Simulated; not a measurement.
# C3H4OS: one molecule under many settings

How do the results and run time of C3H4OS respond when the settings are drawn wide?

The runs use an electronic-structure code, Gaussian basis; the settings change from run to run.

## (1) The molecule

The geometry comes from an earlier relaxation with PBE0-D4 in a triple-zeta def2 set; it is a stationary point, not always the lowest conformer.

SMILES `C=CC(O)=S`, 9 atoms, charge 0, spin multiplicity 1.

Atoms are counted from 1 here; the program's logs count them from 0.

Bond lengths: C1–C2 1.328 Å, C1–H6 1.085 Å, C1–H7 1.083 Å, C2–C3 1.463 Å, C2–H8 1.086 Å, C3–O4 1.334 Å, C3–S5 1.633 Å, O4–H9 0.969 Å. Angles: C2–C1–H6 120.5°, C2–C1–H7 121.0°, H6–C1–H7 118.5°, C1–C2–C3 123.6°, C1–C2–H8 121.2°, C3–C2–H8 115.2°, C2–C3–O4 110.5°, C2–C3–S5 127.1°, O4–C3–S5 122.4°, C3–O4–H9 106.9°.

Geometry (Å):

```
C     1.2923   -0.1446   -0.9471
C     0.3739   -0.5410   -0.0732
C    -0.6986    0.3223    0.4203
O    -1.4697   -0.3385    1.2859
S    -0.9754    1.8799    0.0155
H     1.2787    0.8669   -1.3385
H     2.0694   -0.8189   -1.2851
H     0.3757   -1.5502    0.3268
H    -2.1578    0.2778    1.5780
```

## (2) LC-wPBE/aug-cc-pVTZ

Set apart from the defaults: multiplicity 3, coordinates scaled by 1.05.

Input file in.yaml:

```yaml
crystal:
  periodic: [false, false, false]
  atoms:
    - {symbol: C, position_ang: [1.356908, -0.151785, -0.994483]}
    - {symbol: C, position_ang: [0.392588, -0.568087, -0.076819]}
    - {symbol: C, position_ang: [-0.733508, 0.338375, 0.441302]}
    - {symbol: O, position_ang: [-1.543147, -0.355424, 1.350194]}
    - {symbol: S, position_ang: [-1.024173, 1.973921, 0.016319]}
    - {symbol: H, position_ang: [1.342590, 0.910295, -1.405424]}
    - {symbol: H, position_ang: [2.172837, -0.859862, -1.349324]}
    - {symbol: H, position_ang: [0.394467, -1.627677, 0.343143]}
    - {symbol: H, position_ang: [-2.265638, 0.291732, 1.656927]}
basis:
  gaussian: {orbitals: aug-cc-pVTZ}
magnetization: {spin_polarized: true, initial_magnetization: 2}
hamiltonian: {xc: {name: LC-wPBE}}
```

Command:

```bash
$ dft run in.yaml --threads 2 --pin off --events-out ev --progress --plain --max-ram 4352MiB
```

The log of the run:

```text
Functional definition: LC-wPBE
  name "LC-wPBE"
  cite "Vydrov & Scuseria, J. Chem. Phys. 125, 234109 (2006) doi:10.1063/1.2409292"
  cite "Heyd & Scuseria, J. Chem. Phys. 120, 7274 (2004) doi:10.1063/1.1668634"
  cite "Ernzerhof & Perdew, J. Chem. Phys. 109, 3313 (1998) doi:10.1063/1.476928"
  cite "Perdew, Burke & Ernzerhof, Phys. Rev. Lett. 77, 3865 (1996) doi:10.1103/PhysRevLett.77.3865"
  parent pbe
  parameter omega = 0.4/bohr
  exchange = pbe_x_sr(omega) + exact_x_lr(omega)
  correlation = pbe_c
1403 factors; their error is unknown
692 factors; integrals over basis functions are off by at most 3.4e-5 eV
mean field evaluation 1: about -16043.0019 eV, gradient 3.9e1 eV
mean field evaluation 2: about -16043.8779 eV, gradient 4.0e1 eV
mean field evaluation 4: about -16050.5287 eV, gradient 3.2e0 eV
mean field evaluation 8: about -16050.6885 eV, gradient 3.6e-1 eV
mean field evaluation 16: about -16050.6502 eV, gradient 5.1e-3 eV
mean field evaluation 32: about -16050.6502 eV, gradient 2.3e-5 eV
mean field -16050.65023684 eV, -589.8505166822 hartree, gradient 7.9e-6 eV, S^2 2.075676; 2 other end points of the search recorded, 0 dependent functions left out
reference -16050.65023685 eV, -589.8505166827 hartree; 24, 22 occupied and 302, 304 virtual orbitals, 1403 factors
Total energy: -16050.65023685 eV, -589.8505166827 hartree
```

Run time: 47 s. Hardware: 2 threads of Arm Neoverse V2, shared host; peak memory 1.8 GiB.

⟨S²⟩ 2.076.

## (3) B97/x2c-TZVPPall

Options: coordinates scaled by 1.25, density fitting with cc-pVTZ-jkfit, a grid of angular degree 11, finite nuclei, a point charge of -1.00 e beside it, the search for lower states set to full.

Input file in.yaml:

```yaml
crystal:
  periodic: [false, false, false]
  atoms:
    - {symbol: C, position_ang: [1.615367, -0.180696, -1.183908]}
    - {symbol: C, position_ang: [0.467367, -0.676293, -0.091451]}
    - {symbol: C, position_ang: [-0.873224, 0.402828, 0.525359]}
    - {symbol: O, position_ang: [-1.837080, -0.423124, 1.607373]}
    - {symbol: S, position_ang: [-1.219254, 2.349906, 0.019427]}
    - {symbol: H, position_ang: [1.598322, 1.083685, -1.673124]}
    - {symbol: H, position_ang: [2.586711, -1.023645, -1.606338]}
    - {symbol: H, position_ang: [0.469603, -1.937710, 0.408503]}
    - {symbol: H, position_ang: [-2.697188, 0.347300, 1.972532]}
basis:
  gaussian: {orbitals: x2c-TZVPPall, fitting: {mean_field: cc-pVTZ-jkfit}, final_grid: {core_spheres: 5, valence_spheres: 4, degree: 11}, nuclear_model: gaussian, point_charges: [{charge: -1.00, position_ang: [6.310, -0.365, 0.639]}]}
hamiltonian: {xc: {name: B97}}
scf: {lower_state_search: full}
```

Launched as before.

The log of the run:

```text
Functional definition: B97
  name "B97"
  cite "Becke, J. Chem. Phys. 107, 8554 (1997) doi:10.1063/1.475007"
  parameter cx = 0.1943
  parameter cx0 = 0.8094
  parameter cx1 = 0.5073
  parameter cx2 = 0.7481
  parameter css0 = 0.1737
  parameter css1 = 2.3487
  parameter css2 = -2.4868
  parameter cos0 = 0.9454
  parameter cos1 = 0.7471
  parameter cos2 = -4.5961
  exchange = spin_sum(e_x_unif_s*poly(b97_u_x, cx0, cx1, cx2)) + cx*exact_x
  correlation = spin_sum(e_c_pw_same_spin*poly(b97_u_same, css0, css1, css2))
      + integral(e_c_pw_opposite_spin*poly(b97_u_opposite, cos0, cos1, cos2))
557 factors; integrals over basis functions are off by at most 1.3e0 eV
mean field evaluation 1: about -16075.3346 eV, gradient 4.7e1 eV
mean field evaluation 2: about -16075.3613 eV, gradient 4.7e1 eV
mean field evaluation 4: about -16077.7947 eV, gradient 2.8e1 eV
mean field evaluation 8: about -16079.9462 eV, gradient 7.9e-1 eV
mean field evaluation 16: about -16079.9467 eV, gradient 4.9e-4 eV
mean field -16079.94672704 eV, -590.9271428392 hartree, gradient 3.9e-5 eV, S^2 0.000000; 0 other end points of the search recorded, 0 dependent functions left out
reference -16079.94674307 eV, -590.9271434283 hartree; 23, 23 occupied and 199, 199 virtual orbitals, 557 factors
Total energy: -16079.94674307 eV, -590.9271434283 hartree
Relativity: scalar
```

It took 2.8 s on 2 threads of Arm Neoverse V2, shared host.

## (4) r2SCAN50/def2-mTZVP

Set apart from the defaults: multiplicity 3, a grid of angular degree 23, D4 dispersion.

Input file in.yaml:

```yaml
crystal:
  periodic: [false, false, false]
  atoms:
    - {symbol: C, position_ang: [1.292293, -0.144557, -0.947127]}
    - {symbol: C, position_ang: [0.373893, -0.541035, -0.073161]}
    - {symbol: C, position_ang: [-0.698579, 0.322262, 0.420287]}
    - {symbol: O, position_ang: [-1.469664, -0.338499, 1.285899]}
    - {symbol: S, position_ang: [-0.975403, 1.879925, 0.015542]}
    - {symbol: H, position_ang: [1.278657, 0.866948, -1.338499]}
    - {symbol: H, position_ang: [2.069369, -0.818916, -1.285070]}
    - {symbol: H, position_ang: [0.375682, -1.550168, 0.326803]}
    - {symbol: H, position_ang: [-2.157750, 0.277840, 1.578026]}
basis:
  gaussian: {orbitals: def2-mTZVP, final_grid: {core_spheres: 8, valence_spheres: 7, degree: 23}}
magnetization: {spin_polarized: true, initial_magnetization: 2}
hamiltonian: {xc: {name: r2SCAN50}, dispersion: d4}
```

Launched as before.

The log of the run:

```text
Functional definition: r2SCAN50
  name "r2SCAN50"
  cite "Bursch, Neugebauer, Ehlert & Grimme, J. Chem. Phys. 156, 134105 (2022) doi:10.1063/5.0086040"
  cite "Furness, Kaplan, Ning, Perdew & Sun, J. Phys. Chem. Lett. 11, 8208 (2020) doi:10.1021/acs.jpclett.0c02405"
  cite "Furness, Kaplan, Ning, Perdew & Sun, J. Phys. Chem. Lett. 11, 9248 (2020) doi:10.1021/acs.jpclett.0c03077"
  parent r2scan
  parameter a = 0.5
  parameter k0 = 0.174
  parameter k1 = 0.065
  parameter a1 = 4.9479
  exchange = (1 - a)*r2scan_x(k0 = k0, k1 = k1, a1 = a1) + a*exact_x
  correlation = r2scan_c
1074 factors; integrals over basis functions are off by at most 1.1e-3 eV
mean field evaluation 1: about -16043.2865 eV, gradient 4.1e1 eV
mean field evaluation 2: about -16033.7528 eV, gradient 5.5e1 eV
mean field evaluation 4: about -16051.5731 eV, gradient 3.9e0 eV
mean field evaluation 8: about -16051.8603 eV, gradient 4.7e-1 eV
mean field evaluation 16: about -16051.8663 eV, gradient 5.1e-3 eV
mean field evaluation 32: about -16051.8663 eV, gradient 5.7e-5 eV
mean field -16051.86632128 eV, -589.8952069613 hartree, gradient 7.2e-6 eV, S^2 2.078903; 2 other end points of the search recorded, 0 dependent functions left out
reference -16051.86632806 eV, -589.8952072103 hartree; 24, 22 occupied and 91, 93 virtual orbitals, 1074 factors
Total energy: -16051.92873566 eV, -589.8975006476 hartree
```

Run time: 10 s. Hardware: 2 threads of Arm Neoverse V2, shared host.

⟨S²⟩ 2.079.

## (5) CCSD(T)/def2-mTZVP

This run has a grid of angular degree 47, finite nuclei, the search for lower states set to full.

Edit in.yaml of step 4 so:

```diff
@@ -13,4 +13,5 @@
 basis:
-  gaussian: {orbitals: def2-mTZVP, final_grid: {core_spheres: 8, valence_spheres: 7, degree: 23}}
-magnetization: {spin_polarized: true, initial_magnetization: 2}
-hamiltonian: {xc: {name: r2SCAN50}, dispersion: d4}
+  gaussian: {orbitals: def2-mTZVP, final_grid: {core_spheres: 20, valence_spheres: 16, degree: 47}, nuclear_model: gaussian}
+hamiltonian: {xc: {name: HF}}
+correlation: {method: ccsd_t}
+scf: {lower_state_search: full}
```

Same command.

The log of the run:

```text
Functional definition: HF
  name "HF"
  cite "Fock, Z. Phys. 61, 126 (1930) doi:10.1007/BF01340294"
  parent pbe
  exchange = exact_x
  correlation = 0
1074 factors; integrals over basis functions are off by at most 1.1e-3 eV
mean field evaluation 1: about -16006.9122 eV, gradient 3.4e1 eV
mean field evaluation 2: about -16007.0620 eV, gradient 3.5e1 eV
mean field evaluation 4: about -16009.9609 eV, gradient 4.4e0 eV
mean field evaluation 8: about -16010.0224 eV, gradient 1.1e-1 eV
mean field evaluation 16: about -16009.8484 eV, gradient 1.2e0 eV
mean field -16010.02249848 eV, -588.3574748363 hartree, gradient 7.1e-6 eV, S^2 0.000000; 0 other end points of the search recorded, 0 dependent functions left out; unrestricted orbitals would lower it
9 core orbitals not correlated: weight in the atoms' cores, before any rotation towards them, 1.000 or more for the frozen orbitals, at most 0.000 for the correlated occupied ones
reference -16010.02249848 eV, -588.3574748363 hartree; 14, 14 occupied and 92, 92 virtual orbitals, 1074 factors
second order -19.68298319 eV of doubles, -0.00000000 eV of singles
cycle   1  -19.77630449 eV  change   -9.3e-2 eV  update   1.3e-1
cycle   2  -20.39812883 eV  change   -6.2e-1 eV  update   4.1e-2
cycle   3  -20.57293858 eV  change   -1.7e-1 eV  update   2.6e-2
cycle   4  -20.56308847 eV  change    9.9e-3 eV  update   8.8e-3
cycle   5  -20.56205117 eV  change    1.0e-3 eV  update   4.4e-3
cycle   6  -20.56285350 eV  change   -8.0e-4 eV  update   1.6e-3
cycle   7  -20.56197962 eV  change    8.7e-4 eV  update   6.7e-4
cycle   8  -20.56203538 eV  change   -5.6e-5 eV  update   3.1e-4
cycle   9  -20.56223535 eV  change   -2.0e-4 eV  update   1.2e-4
cycle  10  -20.56222517 eV  change    1.0e-5 eV  update   5.9e-5
cycle  11  -20.56221668 eV  change    8.5e-6 eV  update   2.4e-5
perturbative correction -0.90676640 eV, -0.0333230506 hartree
Total energy: -16031.49148156 eV, -589.1464454122 hartree
```

It took 13 s on 2 threads of Arm Neoverse V2, shared host; peak memory 0.58 GiB.

T1 0.019.

## (6) B2GP-PLYP/cc-pVTZ

Options: charge -1, multiplicity 2, density fitting with def2-universal-jkfit, finite nuclei, relativity set to none.

Edit in.yaml of step 5 so:

```diff
@@ -13,5 +13,6 @@
 basis:
-  gaussian: {orbitals: def2-mTZVP, final_grid: {core_spheres: 20, valence_spheres: 16, degree: 47}, nuclear_model: gaussian}
-hamiltonian: {xc: {name: HF}}
-correlation: {method: ccsd_t}
-scf: {lower_state_search: full}
+  gaussian: {orbitals: cc-pVTZ, fitting: {mean_field: def2-universal-jkfit}, nuclear_model: gaussian}
+total_charge: -1
+magnetization: {spin_polarized: true, initial_magnetization: 1}
+hamiltonian: {xc: {name: B2GP-PLYP}, pseudopotentials: {relativity: none}}
+output: {forces: true}
```

Same command.

The log of the run:

```text
Functional definition: B2GP-PLYP
  name "B2GP-PLYP"
  cite "Karton, Tarnopolsky, Lamère, Schatz & Martin, J. Phys. Chem. A 112, 12868 (2008) doi:10.1021/jp801805p"
  cite "Becke, Phys. Rev. A 38, 3098 (1988) doi:10.1103/PhysRevA.38.3098"
  cite "Lee, Yang & Parr, Phys. Rev. B 37, 785 (1988) doi:10.1103/PhysRevB.37.785"
  parameter a = 0.65
  parameter c = 0.36
  exchange = (1 - a)*b88_x + a*exact_x
  correlation = (1 - c)*lyp_c + c*(mp2_os + mp2_ss)
502 factors; integrals over basis functions are off by at most 9.2e-1 eV
mean field evaluation 1: about -16036.8879 eV, gradient 2.6e1 eV
mean field evaluation 2: about -16036.8908 eV, gradient 2.6e1 eV
mean field evaluation 4: about -16040.3064 eV, gradient 3.2e0 eV
mean field evaluation 8: about -16040.4484 eV, gradient 2.2e-1 eV
mean field evaluation 16: about -16040.4497 eV, gradient 1.3e-3 eV
mean field -16040.44970545 eV, -589.4756540678 hartree, gradient 5.0e-6 eV, S^2 0.797886; 0 other end points of the search recorded, 0 dependent functions left out
9 core orbitals not correlated: weight in the atoms' cores, before any rotation towards them, 1.000 or more for the frozen orbitals, at most 0.000 for the correlated occupied ones
reference -16040.44982381 eV, -589.4756584175 hartree; 15, 14 occupied and 186, 187 virtual orbitals, 502 factors
second order -28.04693818 eV of doubles, -0.00000000 eV of singles
the calculation of the forces begins
Total energy: -16050.54672155 eV, -589.8467125657 hartree
Atom 0 at     1.292293    -0.144557    -0.947127 Å, force     1.839851     0.459258    -1.618137 eV/Å
Atom 1 at     0.373893    -0.541035    -0.073161 Å, force    -2.701606     0.906666     1.747734 eV/Å
Atom 2 at    -0.698579     0.322262     0.420287 Å, force     3.228216    -2.632123    -1.472812 eV/Å
Atom 3 at    -1.469664    -0.338499     1.285899 Å, force    -2.059573    -0.885291     1.961389 eV/Å
Atom 4 at    -0.975403     1.879925     0.015542 Å, force    -0.626529     2.309544    -0.430592 eV/Å
Atom 5 at     1.278657     0.866948    -1.338499 Å, force     0.023005    -0.214912     0.067215 eV/Å
Atom 6 at     2.069369    -0.818916    -1.285070 Å, force    -0.022528     0.079727    -0.014416 eV/Å
Atom 7 at     0.375682    -1.550168     0.326803 Å, force    -0.024306     0.066214    -0.006911 eV/Å
Atom 8 at    -2.157750     0.277840     1.578026 Å, force     0.343470    -0.089084    -0.233469 eV/Å
Dipole moment:    -0.157484    -0.385993     0.276974 e Å
```

Wall time 26 s (2 threads of Arm Neoverse V2, shared host); peak memory 0.9 GiB.

Largest force 4.418 eV/Å, ⟨S²⟩ 0.798.

[end of part 1 of 2]
